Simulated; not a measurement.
# SiC+ (quartet): correlated methods under varied settings, part 2 of 2

Gaussian basis; the settings change from run to run.

## 7. MRCISD+Q(5,6)/cc-pVDZ

Contents of in.yaml:

```yaml
crystal:
  periodic: [false, false, false]
  atoms:
    - {symbol: Si, position_ang: [0.000000, 0.000000, 0.000000]}
    - {symbol: C, position_ang: [0.000000, 0.000000, 1.709998]}
basis:
  gaussian: {orbitals: cc-pVDZ}
total_charge: 1
magnetization: {spin_polarized: false, initial_magnetization: 3}
correlation: {method: fic_mrcisd_q, electrons: valence, active_space: {window: {electrons: 5, orbitals: 6}}}
```

Command:

```sh
$ dft run in.yaml --threads 1 --pin off --events-out ev --progress --plain --max-ram 2393MiB
```

The log of the run:

```text
Functional definition: HF
  name "HF"
  cite "Fock, Z. Phys. 61, 126 (1930) doi:10.1007/BF01340294"
  parent pbe
  exchange = exact_x
  correlation = 0
318 factors; integrals over basis functions are off by at most 9.1e-4 eV
mean field evaluation 1: about -8877.4499 eV, gradient 1.7e1 eV
mean field evaluation 2: about -8877.4543 eV, gradient 1.7e1 eV
mean field evaluation 4: about -8879.4966 eV, gradient 2.9e0 eV
mean field evaluation 8: about -8880.1572 eV, gradient 9.7e-1 eV
mean field evaluation 16: about -8876.2894 eV, gradient 5.2e0 eV
mean field -8880.17522948 eV, -326.3404204846 hartree, gradient 2.3e-6 eV, S^2 3.750000; 1 other end points of the search recorded, 0 dependent functions left out
reference -8880.17522948 eV, -326.3404204846 hartree; 11, 8 occupied and 21, 24 virtual orbitals, 318 factors
state -8881.14526321 eV, -326.3760685665 hartree
contracted CI cycle   1: correlation 0.00000000 eV, 0.0000000000 hartree, residual 1.26e1 eV
contracted CI cycle   2: correlation -2.75029307 eV, -0.1010714060 hartree, residual 1.97e0 eV
contracted CI cycle   3: correlation -2.83900846 eV, -0.1043316367 hartree, residual 5.83e-1 eV
contracted CI cycle   4: correlation -2.84711193 eV, -0.1046294336 hartree, residual 1.81e-1 eV
contracted CI cycle   5: correlation -2.84782324 eV, -0.1046555738 hartree, residual 5.62e-2 eV
contracted CI cycle   6: correlation -2.84790117 eV, -0.1046584375 hartree, residual 1.78e-2 eV
contracted CI cycle   7: correlation -2.84790896 eV, -0.1046587237 hartree, residual 6.14e-3 eV
contracted CI cycle   8: correlation -2.84790986 eV, -0.1046587568 hartree, residual 1.96e-3 eV
contracted CI cycle   9: correlation -2.84790994 eV, -0.1046587599 hartree, residual 5.62e-4 eV
state -8881.14526321 eV, -326.3760685665 hartree; corrected -8884.17383026 eV, -326.4873663528 hartree
Total energy: -8884.17383026 eV, -326.4873663528 hartree
```

Run time: 1.1 s. Hardware: 1 thread of Intel Xeon Platinum 8259CL at 2.50GHz, shared host.

From the report: 24 determinants; active occupations 1.89, 1.01, 1.00, 1.00, 0.05, 0.05.

## 8. CCSDT(Q)/B/6-31G

Contents of in.yaml:

```yaml
crystal:
  periodic: [false, false, false]
  atoms:
    - {symbol: Si, position_ang: [0.000000, 0.000000, 0.000000]}
    - {symbol: C, position_ang: [0.000000, 0.000000, 1.709998]}
basis:
  gaussian: {orbitals: 6-31G}
total_charge: 1
magnetization: {spin_polarized: false, initial_magnetization: 3}
hamiltonian: {xc: {name: PBE}}
correlation: {method: ccsdt_q_b, electrons: outside_noble_gas}
```

The command is unchanged.

The log of the run:

```text
Functional definition: PBE
  name "PBE"
  cite "Perdew, Burke & Ernzerhof, Phys. Rev. Lett. 77, 3865 (1996) doi:10.1103/PhysRevLett.77.3865"
  parent pbe
  parameter kappa = 0.804
  parameter beta = 0.06672455060314922
  exchange = pbe_x(kappa = kappa, mu = beta*pi^2/3)
  correlation = pbe_c(beta = beta)
453 factors; integrals over basis functions are off by at most 7.5e-8 eV
mean field evaluation 1: about -8879.8197 eV, gradient 4.7e1 eV
mean field evaluation 2: about -8879.8136 eV, gradient 4.7e1 eV
mean field evaluation 4: about -8890.8213 eV, gradient 1.4e1 eV
mean field evaluation 8: about -8892.4701 eV, gradient 2.7e-1 eV
mean field evaluation 16: about -8892.4682 eV, gradient 3.6e-5 eV
mean field evaluation 32: about -8852.0901 eV, gradient 3.2e1 eV
mean field -8892.46820128 eV, -326.7921788655 hartree, gradient 3.2e-6 eV, S^2 3.750000; 0 other end points of the search recorded, 0 dependent functions left out
mean field evaluation 64: about -8878.4070 eV, gradient 1.4e0 eV
6 core orbitals not correlated: weight in the atoms' cores, before any rotation towards them, 1.000 or more for the frozen orbitals, at most 0.000 for the correlated occupied ones
reference -8877.80478525 eV, -326.2533082658 hartree; 5, 2 occupied and 11, 14 virtual orbitals, 453 factors
second order -2.39869683 eV of doubles, -0.30729983 eV of singles
cycle   1  -2.87574578 eV  change   -1.6e-1 eV  update   7.9e-2
cycle   2  -3.13039181 eV  change   -2.5e-1 eV  update   3.9e-2
cycle   3  -3.25203088 eV  change   -1.2e-1 eV  update   1.8e-2
cycle   4  -3.25168316 eV  change    3.5e-4 eV  update   5.3e-3
cycle   5  -3.25466018 eV  change   -3.0e-3 eV  update   2.4e-3
cycle   6  -3.25537156 eV  change   -7.1e-4 eV  update   1.3e-3
cycle   7  -3.25467478 eV  change    7.0e-4 eV  update   6.5e-4
cycle   8  -3.25496773 eV  change   -2.9e-4 eV  update   3.4e-4
cycle   9  -3.25515761 eV  change   -1.9e-4 eV  update   1.5e-4
cycle  10  -3.25508276 eV  change    7.5e-5 eV  update   5.4e-5
cycle  11  -3.25510614 eV  change   -2.3e-5 eV  update   2.5e-5
cycle  12  -3.25509756 eV  change    8.6e-6 eV  update   1.2e-5
cycle  13  -3.25510318 eV  change   -5.6e-6 eV  update   5.1e-6
cycle  14  -3.25510083 eV  change    2.4e-6 eV  update   2.0e-6
cycle  15  -3.25510048 eV  change    3.6e-7 eV  update   6.7e-7
perturbative correction -0.01229437 eV, -0.0004518097 hartree
Total energy: -8881.07218009 eV, -326.3733828115 hartree
```

Wall time 3.5 s (1 thread of Intel Xeon Platinum 8259CL at 2.50GHz, shared host).

From the report: correlation -3.2674 eV; T1 0.035; largest double amplitude 0.11. The orbitals are Kohn-Sham ones, so correlation energy and T1 don't compare with those on Hartree-Fock orbitals.

## 9. NEVPT2(3,7)/6-31G

in.yaml, as its differences from that of step 8:

```diff
@@ -9,3 +9,3 @@
 magnetization: {spin_polarized: false, initial_magnetization: 3}
-hamiltonian: {xc: {name: PBE}}
-correlation: {method: ccsdt_q_b, electrons: outside_noble_gas}
+correlation: {method: sc_nevpt2, electrons: valence, active_space: {window: {electrons: 3, orbitals: 7}, states: [{multiplicity: 4, weights: [1, 0.5, 1]}]}}
+output: {forces: true}
```

The command is unchanged.

The log of the run:

```text
Functional definition: HF
  name "HF"
  cite "Fock, Z. Phys. 61, 126 (1930) doi:10.1007/BF01340294"
  parent pbe
  exchange = exact_x
  correlation = 0
453 factors; integrals over basis functions are off by at most 7.5e-8 eV
mean field evaluation 1: about -8875.8290 eV, gradient 1.6e1 eV
mean field evaluation 2: about -8875.9123 eV, gradient 1.5e1 eV
mean field evaluation 4: about -8877.8266 eV, gradient 3.1e0 eV
mean field evaluation 8: about -8878.5573 eV, gradient 1.5e0 eV
mean field evaluation 16: about -8878.6022 eV, gradient 5.4e-5 eV
mean field evaluation 32: about -8878.4791 eV, gradient 1.3e0 eV
mean field -8878.60218096 eV, -326.2826120175 hartree, gradient 1.9e-6 eV, S^2 3.750000; 1 other end points of the search recorded, 0 dependent functions left out
reference -8878.60218096 eV, -326.2826120175 hartree; 11, 8 occupied and 11, 14 virtual orbitals, 453 factors
state -8878.67655224 eV, -326.2853451118 hartree
state -8873.96309219 eV, -326.1121286497 hartree
state -8873.94345514 eV, -326.1114070015 hartree
state -8878.67655224 eV, -326.2853451118 hartree; corrected -8880.23948393 eV, -326.3427817919 hartree
state -8873.96309219 eV, -326.1121286497 hartree; corrected -8875.16693479 eV, -326.1563690493 hartree
state -8873.94345514 eV, -326.1114070015 hartree; corrected -8875.16876863 eV, -326.1564364418 hartree
the calculation of the forces begins
Total energy: -8877.19668798 eV, -326.2309611033 hartree
Atom 0 at     0.000000     0.000000     0.000000 Å, force     0.000000    -0.000000   -10.175300 eV/Å
Atom 1 at     0.000000     0.000000     1.709998 Å, force    -0.000000     0.000000    10.175300 eV/Å
Dipole moment:    -0.000000    -0.000000     0.144970 e Å
```

It took 1.6 s on 1 thread of Intel Xeon Platinum 8259CL at 2.50GHz, shared host.

From the report: 20 determinants; active occupations (of the averaged states) 0.99, 0.75, 0.63, 0.38, 0.24, 0.01, 0.00.

## 10. CISDT/6-31G

Contents of in.yaml:

```yaml
crystal:
  periodic: [false, false, false]
  atoms:
    - {symbol: Si, position_ang: [0.000000, 0.000000, 0.000000]}
    - {symbol: C, position_ang: [0.000000, 0.000000, 1.709998]}
basis:
  gaussian: {orbitals: 6-31G}
total_charge: 1
magnetization: {spin_polarized: false, initial_magnetization: 3}
correlation: {active_space: {ras: {orbitals: [2, 3, 11], electrons: 7, max_holes: 3, max_particles: 3}, fixed_orbitals: true}}
scf: {lower_state_search: off}
```

The command is unchanged.

The log of the run:

```text
Functional definition: HF
  name "HF"
  cite "Fock, Z. Phys. 61, 126 (1930) doi:10.1007/BF01340294"
  parent pbe
  exchange = exact_x
  correlation = 0
these checks for a lower state are left out or cut short: stability, starts, cluster_reference, orbital_swaps, neighbouring_geometries, increment
267 factors; integrals over basis functions are off by at most 9.4e-5 eV
mean field evaluation 1: about -8875.8990 eV, gradient 1.6e1 eV
mean field evaluation 2: about -8875.9039 eV, gradient 1.5e1 eV
mean field evaluation 4: about -8877.8264 eV, gradient 3.1e0 eV
mean field evaluation 8: about -8878.5550 eV, gradient 1.5e0 eV
mean field evaluation 16: about -8878.6021 eV, gradient 1.0e-6 eV
mean field -8878.60209506 eV, -326.2826088609 hartree, gradient 1.0e-6 eV, S^2 3.750000; 0 other end points of the search recorded, 0 dependent functions left out
reference -8878.60209506 eV, -326.2826088609 hartree; 11, 8 occupied and 11, 14 virtual orbitals, 267 factors
state -8881.09701278 eV, -326.3742953957 hartree
Total energy: -8881.09701278 eV, -326.3742953957 hartree
Checks for a lower state left out: stability, starts, cluster_reference, orbital_swaps, neighbouring_geometries, increment
```

Run time: 1.8 s. Hardware: 1 thread of Intel Xeon Platinum 8259CL at 2.50GHz, shared host.

From the report: 14,177 determinants.

## 11. All runs side by side


```
                                     level         correlated  functions  energy (eV)  from FCI (meV)    time
                                  HF/6-31G                            22   -8878.6021          2550.0  0.21 s
                              HF/def2-SVPD                            44   -8876.7125                  0.42 s
                               CISDT/6-31G  outside noble gas         22   -8881.0970            55.1   2.2 s
                    CASSCF(5,4)/def2-mTZVP                            41   -8880.3795                   1.2 s
         BCCD(T)/6-31G (on B3LYP orbitals)  outside noble gas         22   -8881.0624                   2.5 s
                     MRCISD+Q(5,6)/cc-pVDZ            valence         32   -8884.1738                   1.1 s
        CCSDT(Q)/B/6-31G (on PBE orbitals)  outside noble gas         22   -8881.0722            79.9   3.5 s
NEVPT2(3,7)/6-31G (mean of several states)            valence         22   -8877.1967                   1.6 s
                               CISDT/6-31G            valence         22   -8881.0970                   1.8 s
```

## 12. Outcome

What follows sums up all 2 parts.

| quantity | value |
| --- | --- |
| runs | 9 |
| quickest | HF/6-31G, 0.21 s |
| slowest | CCSDT(Q)/B/6-31G (on PBE orbitals), 3.5 s |

**Reading.** Total energies in different bases, with other cores or another treatment of relativity can't be set against each other. CCSDT(Q)/B/6-31G (on PBE orbitals) took 16 times as long as HF/6-31G; the jobs differ in more than the method. Among the correlated runs with a miss given, it spans +55 to +80 meV. Hartree-Fock, CASSCF and CASCI lack dynamic correlation by design. Cores frozen from Kohn-Sham orbitals shift the total energy.
